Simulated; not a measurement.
According to r²SCAN in a plane-wave PAW code, Ni in the fcc (Cu type) structure (Fm-3m) relaxes to a = 3.480 Å. Ni has 12 nearest neighbours from 2.46 Å (cuboctahedral).

Electronic character: metallic (no gap). The magnetic state found is ferromagnetic. The net moment is 0.75 μB per atom.

An equation-of-state fit gives a bulk modulus of 216 GPa. The relaxed-ion elastic constants in GPa are C11 = 308, C12 = 173, C44 = 146. The elastic constants imply a Debye temperature near 515 K.

Measured, for comparison: a (Å) 3.508 [static lattice; 0 K; as given in Daniel Mejia-Rodriguez, S. B. Trickey, Physical review. B. (2018), arXiv:1807.09216] against 3.480; B₀ (GPa) 192 [static lattice; 0 K; as given in Daniel Mejia-Rodriguez, S. B. Trickey, Physical review. B. (2018), arXiv:1807.09216] against 216; C11 (GPa) 261 [0 K or low temperature; 0 K; as given in Changle Li, Song Lu, Levente Vitos, Scripta Materialia (2021), arXiv:2102.01972] against 308. The calculation is for a static lattice.

The cell was relaxed with r²SCAN under the symmetry of its start. Magnetic state: ferromagnetic, chosen from 3 collinear starts compared on coarse meshes (ties went to the first, and starts can fall back to one state), not a proven ground state. Textbook magnetic order: ferromagnetic. Other orbital occupations within this spin state were not tried. For itinerant 3d metals, meta-GGAs of the SCAN family and hybrids are commonly reported to give too large moments. As this level gives no gap, shear constants depend on the k-mesh and smearing (Fermi–Dirac, 0.1 eV here).

Potentials: the earlier of the program's two PAW sets. The files were generated under PBE; for other functionals the program regenerates the frozen cores, and for LDA and PBEsol the local potential too.
